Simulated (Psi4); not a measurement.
# TPSS/aug-cc-pVTZ run of PH3 (phosphine), part 2 of 2

Psi4 1.11. The steps go on from the part before.

**3. The triplet**

The input, h3p.in:

```
memory 1600 mb

molecule {
  0 3
  P      0.65384524    -0.61699558    -0.62890085
  H      1.19222821    -0.06425069     1.94074873
  H     -1.90011962    -1.25288842    -0.10809233
  H      0.05423514     1.93413469    -1.20356657
  units au
  symmetry c1
  no_reorient
  no_com
}

set reference uks
set puream true
set e_convergence 1e-09
set d_convergence 1e-08
set scf_type pk
set dft_radial_points 99
set dft_spherical_points 590
set maxiter 100

energy_value, wavefunction = gradient("tpss/aug-cc-pVTZ", return_wfn=True)
oeprop(wavefunction, "MULLIKEN_CHARGES", "LOWDIN_CHARGES", "WIBERG_LOWDIN_INDICES", title="TPSS")
```

Run with:

```
psi4 h3p.in h3p.out -n 1
```

h3p.out:

```text
Psi4 1.11 release

gradient() will perform analytic gradient computation.

   => Loading Basis Set <=

    Name: AUG-CC-PVTZ
    Role: ORBITAL
    Keyword: BASIS

         ---------------------------------------------------------
                                   SCF
                              UKS Reference
                        1 Threads,   1525 MiB Core
         ---------------------------------------------------------

  ==> Geometry <==

    Molecular point group: c1
    Full point group: C1

    Geometry (in Bohr), charge = 0, multiplicity = 3:

       Center              X                  Y                   Z               Mass
    ------------   -----------------  -----------------  -----------------  -----------------
         P            0.653845240000    -0.616995580000    -0.628900850000    30.973761998420
         H            1.192228210000    -0.064250690000     1.940748730000     1.007825032230
         H           -1.900119620000    -1.252888420000    -0.108092330000     1.007825032230
         H            0.054235140000     1.934134690000    -1.203566570000     1.007825032230

  Running in c1 symmetry.

  Rotational constants: A =      3.93621  B =      1.32792  C =      1.32786 [cm^-1]
  Rotational constants: A = 118004.67288  B =  39810.05723  C =  39808.27921 [MHz]
  Nuclear repulsion =   17.542621848700300

  Charge       = 0
  Multiplicity = 3
  Electrons    = 18
  Nalpha       = 10
  Nbeta        = 8

  ==> Algorithm <==

  SCF Algorithm Type is PK.
  DIIS enabled.
  MOM disabled.
  Fractional occupation disabled.
  Guess Type is SAD.
  Energy threshold   = 1.00e-09
  Density threshold  = 1.00e-08
  Integral threshold = 1.00e-12

  ==> Primary Basis <==

  Basis Set: AUG-CC-PVTZ
    Blend: AUG-CC-PVTZ
    Number of shells: 43
    Number of basis functions: 119
    Number of Cartesian functions: 134
    Spherical Harmonics?: true
    Max angular momentum: 3

  ==> DFT Potential <==

   => LibXC <=

    Version 7.1.2

   => Composite Functional: TPSS <=

    TPSS Meta-GGA XC Functional

    Deriv               =              1
    GGA                 =           TRUE
    Meta                =           TRUE

    Exchange Hybrid     =          FALSE
    MP2 Hybrid          =          FALSE

   => Exchange Functionals <=

    1.0000   XC_MGGA_X_TPSS

   => Correlation Functionals <=

    1.0000   XC_MGGA_C_TPSS

   => LibXC Density Thresholds  <==

    XC_MGGA_C_TPSS:  1.00E-15
    XC_MGGA_X_TPSS:  1.00E-15

   => Molecular Quadrature <=

    Radial Scheme          =       TREUTLER
    Pruning Scheme         =           NONE
    Nuclear Scheme         =       TREUTLER

    Blocking Scheme        =         OCTREE
    BS radius alpha        =              1
    Pruning alpha          =              1
    Radial Points          =             99
    Spherical Points       =            590
    Total Points           =         227383
    Total Blocks           =           1691
    Max Points             =            256
    Max Functions          =            119
    Weights Tolerance      =       1.00E-15

  ==> Integral Setup <==

  Using in-core PK algorithm.
   Calculation information:
      Number of atoms:                   4
      Number of AO shells:              43
      Number of primitives:             97
      Number of atomic orbitals:       134
      Number of basis functions:       119

      Integral cutoff                 1.00e-12
      Number of threads:                 1

  Performing in-core PK
  Using 50986740 doubles for integral storage.
  We computed 447931 shell quartets total.
  Whereas there are 447931 unique shell quartets.

  ==> DiskJK: Disk-Based J/K Matrices <==

    J tasked:                  Yes
    K tasked:                   No
    wK tasked:                  No
    Memory [MiB]:             1029
    Schwarz Cutoff:          1E-12

  Cached 5.6% of DFT collocation blocks in 0.106 [GiB].

  Minimum eigenvalue in the overlap matrix is 1.9594303554E-04.
  Reciprocal condition number of the overlap matrix is 2.3963077441E-05.
    Using symmetric orthogonalization.

  ==> Pre-Iterations <==

  SCF Guess: Superposition of Atomic Densities via on-the-fly atomic UHF (no occupation information).

   -------------------------
    Irrep   Nso     Nmo
   -------------------------
     A        119     119
   -------------------------
    Total     119     119
   -------------------------

  ==> Iterations <==

                        Total Energy        Delta E     RMS |[F,P]|

   @UKS iter SAD:  -342.89869300286074   -3.42899e+02   0.00000e+00
   @UKS iter   1:  -342.90635095689231   -7.65795e-03   2.87912e-03 ADIIS/DIIS
   @UKS iter   2:  -342.86360050202956    4.27505e-02   2.73449e-03 ADIIS/DIIS
   @UKS iter   3:  -342.96567808504579   -1.02078e-01   7.77622e-04 ADIIS/DIIS
   @UKS iter   4:  -342.97288491706291   -7.20683e-03   2.38662e-04 ADIIS/DIIS
   @UKS iter   5:  -342.97369143027692   -8.06513e-04   8.08774e-05 DIIS
   @UKS iter   6:  -342.97378429207663   -9.28618e-05   2.28603e-05 DIIS
   @UKS iter   7:  -342.97379549784500   -1.12058e-05   1.22158e-05 DIIS
   @UKS iter   8:  -342.97380212860321   -6.63076e-06   1.02879e-05 DIIS
   @UKS iter   9:  -342.97380654187100   -4.41327e-06   7.20872e-06 DIIS
   @UKS iter  10:  -342.97381231339182   -5.77152e-06   7.92440e-06 DIIS
   @UKS iter  11:  -342.97381743288082   -5.11949e-06   5.62994e-06 DIIS
   @UKS iter  12:  -342.97382362857354   -6.19569e-06   1.92253e-06 DIIS
   @UKS iter  13:  -342.97382401511294   -3.86539e-07   9.45125e-07 DIIS
   @UKS iter  14:  -342.97382413072899   -1.15616e-07   4.67666e-07 DIIS
   @UKS iter  15:  -342.97382413763376   -6.90477e-09   6.63956e-08 DIIS
   @UKS iter  16:  -342.97382413769003   -5.62750e-11   2.43163e-08 DIIS
   @UKS iter  17:  -342.97382413770583   -1.58025e-11   1.11625e-08 DIIS
   @UKS iter  18:  -342.97382413770816   -2.33058e-12   4.99257e-09 DIIS
  Energy and wave function converged.

  ==> Post-Iterations <==

   Electrons on quadrature grid:
      Nalpha   =   10.0000081123 ; deviation = 8.112e-06
      Nbeta    =    8.0000000333 ; deviation = 3.335e-08
      Ntotal   =   18.0000081456 ; deviation = 8.146e-06

   @Spin Contamination Metric:   7.112153007E-03
   @S^2 Expected:                2.000000000E+00
   @S^2 Observed:                2.007112153E+00
   @S   Expected:                1.000000000E+00
   @S   Observed:                1.000000000E+00

    Orbital Energies [Eh]
    ---------------------

    Alpha Occupied:

       1A    -76.688151     2A     -6.437307     3A     -4.621326
       4A     -4.615012     5A     -4.611334     6A     -0.643500
       7A     -0.386115     8A     -0.383784     9A     -0.337463
      10A     -0.062335

    Alpha Virtual:

      11A     -0.047064    12A     -0.034376    13A      0.009830
      14A      0.012723    15A      0.019362    16A      0.057505
      17A      0.060234    18A      0.068264    19A      0.070916
      20A      0.071085    21A      0.078581    22A      0.173342
      23A      0.174132    24A      0.178540    25A      0.206946
      26A      0.210857    27A      0.217315    28A      0.228990
      29A      0.234020    30A      0.243562    31A      0.262232
      32A      0.264085    33A      0.266092    34A      0.349260
      35A      0.355901    36A      0.361623    37A      0.454237
      38A      0.460208    39A      0.464170    40A      0.465239
      41A      0.500988    42A      0.531618    43A      0.531727
      44A      0.579121    45A      0.584274    46A      0.589782
      47A      0.596730    48A      0.604298    49A      0.673734
      50A      0.741702    51A      0.750201    52A      0.787440
      53A      0.802297    54A      0.820506    55A      0.823960
      56A      0.862332    57A      0.862538    58A      0.867499
      59A      0.966774    60A      0.967329    61A      0.973968
      62A      1.020036    63A      1.023918    64A      1.037438
      65A      1.037611    66A      1.109656    67A      1.225384
      68A      1.265325    69A      1.267206    70A      1.288777
      71A      1.335762    72A      1.336266    73A      1.340671
      74A      1.412802    75A      1.413622    76A      1.505838
      77A      1.513519    78A      1.513685    79A      1.563841
      80A      1.710198    81A      1.826552    82A      1.830566
      83A      1.865520    84A      1.958371    85A      1.959452
      86A      2.000572    87A      2.102861    88A      2.104392
      89A      2.293780    90A      2.535628    91A      2.539925
      92A      3.154423    93A      3.253872    94A      3.260469
      95A      3.636811    96A      3.640803    97A      3.653322
      98A      3.717784    99A      3.718207   100A      3.847905
     101A      3.854189   102A      3.854373   103A      3.925001
     104A      4.044014   105A      4.181053   106A      4.189236
     107A      4.201167   108A      4.270235   109A      4.273431
     110A      4.296105   111A      4.398089   112A      4.466802
     113A      4.467208   114A      4.532416   115A      4.537494
     116A      4.557415   117A      5.071445   118A      5.085866
     119A      7.934458

    Beta Occupied:

       1A    -76.683158     2A     -6.431657     3A     -4.611279
       4A     -4.610157     5A     -4.604454     6A     -0.608365
       7A     -0.370993     8A     -0.350966

    Beta Virtual:

       9A     -0.232426    10A     -0.017136    11A     -0.007509
      12A      0.010324    13A      0.025943    14A      0.028898
      15A      0.047253    16A      0.076999    17A      0.087955
      18A      0.090342    19A      0.092053    20A      0.095836
      21A      0.101000    22A      0.190820    23A      0.197714
      24A      0.199806    25A      0.226611    26A      0.228385
      27A      0.244418    28A      0.250556    29A      0.252564
      30A      0.252859    31A      0.282917    32A      0.286890
      33A      0.290799    34A      0.385815    35A      0.388793
      36A      0.397142    37A      0.477492    38A      0.482086
      39A      0.482457    40A      0.498461    41A      0.524224
      42A      0.567932    43A      0.571554    44A      0.602824
      45A      0.616320    46A      0.619568    47A      0.628726
      48A      0.632780    49A      0.700602    50A      0.764301
      51A      0.766443    52A      0.808221    53A      0.822651
      54A      0.839361    55A      0.848016    56A      0.871078
      57A      0.874348    58A      0.884711    59A      0.984214
      60A      0.988027    61A      1.000394    62A      1.046390
      63A      1.051076    64A      1.056979    65A      1.066006
      66A      1.122667    67A      1.258173    68A      1.291001
      69A      1.299108    70A      1.314549    71A      1.373185
      72A      1.382666    73A      1.389846    74A      1.436066
      75A      1.444588    76A      1.539780    77A      1.549243
      78A      1.549686    79A      1.613537    80A      1.738701
      81A      1.881452    82A      1.896716    83A      1.914358
      84A      1.998647    85A      2.006620    86A      2.060992
      87A      2.150290    88A      2.153286    89A      2.333507
      90A      2.584289    91A      2.607550    92A      3.225467
      93A      3.297170    94A      3.316088    95A      3.660241
      96A      3.681587    97A      3.689267    98A      3.766002
      99A      3.775086   100A      3.884420   101A      3.935100
     102A      3.936279   103A      3.987447   104A      4.155159
     105A      4.261385   106A      4.272685   107A      4.310753
     108A      4.383066   109A      4.399318   110A      4.417549
     111A      4.428556   112A      4.502636   113A      4.511532
     114A      4.633551   115A      4.650532   116A      4.657973
     117A      5.147441   118A      5.183404   119A      7.983793

    Final Occupation by Irrep:
              A
    DOCC [     8 ]
    SOCC [     2 ]
    NA   [    10 ]
    NB   [     8 ]

  @UKS Final Energy:  -342.97382413770816

   => Energetics <=

    Nuclear Repulsion Energy =             17.5426218487002998
    One-Electron Energy =                -507.4003058702060684
    Two-Electron Energy =                 171.2177322200369360
    DFT Exchange-Correlation Energy =     -24.3338723362394056
    Empirical Dispersion Energy =           0.0000000000000000
    VV10 Nonlocal Energy =                  0.0000000000000000
    Total Energy =                       -342.9738241377081636

  UHF NO Occupations:
  HONO-2 :    8  A 1.9986884
  HONO-1 :    9  A 1.0000000
  HONO-0 :   10  A 1.0000000
  LUNO+0 :   11  A 0.0013116
  LUNO+1 :   12  A 0.0012688
  LUNO+2 :   13  A 0.0009753
  LUNO+3 :   14  A 0.0000009

Computation Completed

Properties will be evaluated at   0.000000,   0.000000,   0.000000 [a0]

Properties computed using the SCF density matrix

 Multipole Moments:

 ------------------------------------------------------------------------------------
     Multipole            Electronic (a.u.)      Nuclear  (a.u.)        Total (a.u.)
 ------------------------------------------------------------------------------------

 L = 1.  Multiply by 2.5417464519 to convert [e a0] to [Debye]
 Dipole X            :         -9.2280120            9.1540223           -0.0739896
 Dipole Y            :          8.6748275           -8.6379381            0.0368894
 Dipole Z            :          8.8950051           -8.8044229            0.0905822
 Magnitude           :                                                    0.1226394

 ------------------------------------------------------------------------------------

	total time  =        132 seconds =       2.20 minutes

         ------------------------------------------------------------
                                   SCF GRAD
         ------------------------------------------------------------

  ==> Geometry <==

    Molecular point group: c1
    Full point group: C1

    Geometry (in Bohr), charge = 0, multiplicity = 3:

       Center              X                  Y                   Z               Mass
    ------------   -----------------  -----------------  -----------------  -----------------
         P            0.653845240000    -0.616995580000    -0.628900850000    30.973761998420
         H            1.192228210000    -0.064250690000     1.940748730000     1.007825032230
         H           -1.900119620000    -1.252888420000    -0.108092330000     1.007825032230
         H            0.054235140000     1.934134690000    -1.203566570000     1.007825032230

  Nuclear repulsion =   17.542621848700300

  ==> Basis Set <==

  Basis Set: AUG-CC-PVTZ
    Blend: AUG-CC-PVTZ
    Number of shells: 43
    Number of basis functions: 119
    Number of Cartesian functions: 134
    Spherical Harmonics?: true
    Max angular momentum: 3

  ==> DirectJKGrad: Integral-Direct SCF Gradients <==

    Gradient:                    1
    J tasked:                  Yes
    K tasked:                   No
    wK tasked:                  No
    Integrals threads:           1
    Schwarz Cutoff:          1E-12

  ==> DFT Potential <==

   => LibXC <=

    Version 7.1.2

   => Composite Functional: TPSS <=

    TPSS Meta-GGA XC Functional

    Deriv               =              1
    GGA                 =           TRUE
    Meta                =           TRUE

    Exchange Hybrid     =          FALSE
    MP2 Hybrid          =          FALSE

   => Exchange Functionals <=

    1.0000   XC_MGGA_X_TPSS

   => Correlation Functionals <=

    1.0000   XC_MGGA_C_TPSS

   => LibXC Density Thresholds  <==

    XC_MGGA_C_TPSS:  1.00E-15
    XC_MGGA_X_TPSS:  1.00E-15

   => Molecular Quadrature <=

    Radial Scheme          =       TREUTLER
    Pruning Scheme         =           NONE
    Nuclear Scheme         =       TREUTLER

    Blocking Scheme        =         OCTREE
    BS radius alpha        =              1
    Pruning alpha          =              1
    Radial Points          =             99
    Spherical Points       =            590
    Total Points           =         227383
    Total Blocks           =           1691
    Max Points             =            256
    Max Functions          =            119
    Weights Tolerance      =       1.00E-15

  -Total Gradient:
     Atom            X                  Y                   Z
    ------   -----------------  -----------------  -----------------
       1       -0.004366716537    -0.036969721731     0.028269102505
       2       -0.008730798617     0.009214862864    -0.034709183067
       3        0.026667448619     0.022884565255    -0.011155103463
       4       -0.013570902863     0.004870475618     0.017596196572

	total time  =         24 seconds =       0.40 minutes

Properties will be evaluated at   0.000000,   0.000000,   0.000000 [a0]

Properties computed using the TPSS density matrix

  Mulliken Charges: (a.u.)
   Center  Symbol    Alpha    Beta     Spin     Total
       1     P     8.42848  6.78774  1.64074 -0.21621
       2     H     0.57650  0.37217  0.20434  0.05133
       3     H     0.57580  0.37246  0.20334  0.05173
       4     H     0.41922  0.46763 -0.04842  0.11315

   Total alpha = 10.00000, Total beta =  8.00000, Total charge = -0.00000

  Lowdin Charges: (a.u.)
   Center  Symbol    Alpha    Beta     Spin     Total
       1     P     7.54765  6.20777  1.33989  1.24458
       2     H     0.84643  0.58903  0.25740 -0.43546
       3     H     0.84613  0.58913  0.25701 -0.43526
       4     H     0.75979  0.61407  0.14571 -0.37386

  Total alpha = 10.00000, Total beta =  8.00000, Total charge = -0.00000

  Wiberg Bond Indices using Orthogonal Lowdin Orbitals:

  Total Bond Index:
  Irrep: 1 Size: 4 x 4

                 1                   2                   3                   4

    1     0.00000000000000     1.35720952464114     1.35701530855718     1.29865243853661
    2     1.35720952464114     0.00000000000000     0.33668983631083     0.33210233235590
    3     1.35701530855718     0.33668983631083     0.00000000000000     0.33210683315945
    4     1.29865243853661     0.33210233235590     0.33210683315945     0.00000000000000

  Alpha Contribution:
  Irrep: 1 Size: 4 x 4

                 1                   2                   3                   4

    1     0.00000000000000     0.82609100651388     0.82584161426460     0.75572482104870
    2     0.82609100651388     0.00000000000000     0.18395909803854     0.17964553522012
    3     0.82584161426460     0.18395909803854     0.00000000000000     0.17965682890902
    4     0.75572482104870     0.17964553522012     0.17965682890902     0.00000000000000

  Beta Contribution:
  Irrep: 1 Size: 4 x 4

                 1                   2                   3                   4

    1     0.00000000000000     0.53111851812727     0.53117369429257     0.54292761748791
    2     0.53111851812727     0.00000000000000     0.15273073827229     0.15245679713578
    3     0.53117369429257     0.15273073827229     0.00000000000000     0.15245000425042
    4     0.54292761748791     0.15245679713578     0.15245000425042     0.00000000000000

  Atomic Valences:

 #  #
 Irrep: 1
      1:    4.012877271734931
      2:    2.026001693307879
      3:    2.025811978027454
      4:    1.962861604051961

    Psi4 run time: 0:02:36.66
```

It took 2.6 min on 1 thread of Intel Xeon Platinum 8259CL at 2.50GHz (Skylake/Cascade Lake), shared host; peak memory 0.9 GiB.

**4. Results**

The summary covers parts 1 to 2.

At TPSS/aug-cc-pVTZ:

| quantity | value |
| --- | --- |
| singlet: total energy | -343.18493 Eh |
| singlet: dipole moment | 0.63 D |
| singlet: HOMO energy | -6.85 eV |
| singlet: LUMO energy | -0.49 eV |
| singlet: HOMO–LUMO gap | 6.36 eV |
| singlet: largest force on an atom | 0.068 eV/Å |
| triplet: total energy | -342.97382 Eh |
| triplet: dipole moment | 0.31 D |
| triplet: HOMO energy (highest over α and β) | -1.70 eV |
| triplet: ⟨S²⟩ | 2.007 |
| triplet: largest force on an atom | 2.404 eV/Å |
| vertical energy of the triplet above the singlet | 5.745 eV |

At this shape the triplet lies 5.74 eV (554 kJ/mol) above the singlet. At TPSS/aug-cc-pVTZ: Experiment gives 0.58 D for the dipole moment (NIST CCCBDB), so the computed value is 0.05 D (9 %) too high. Mulliken charges (triplet) run from -0.22 on P1 to +0.11 on H4; in a basis this large or diffuse they mean little.
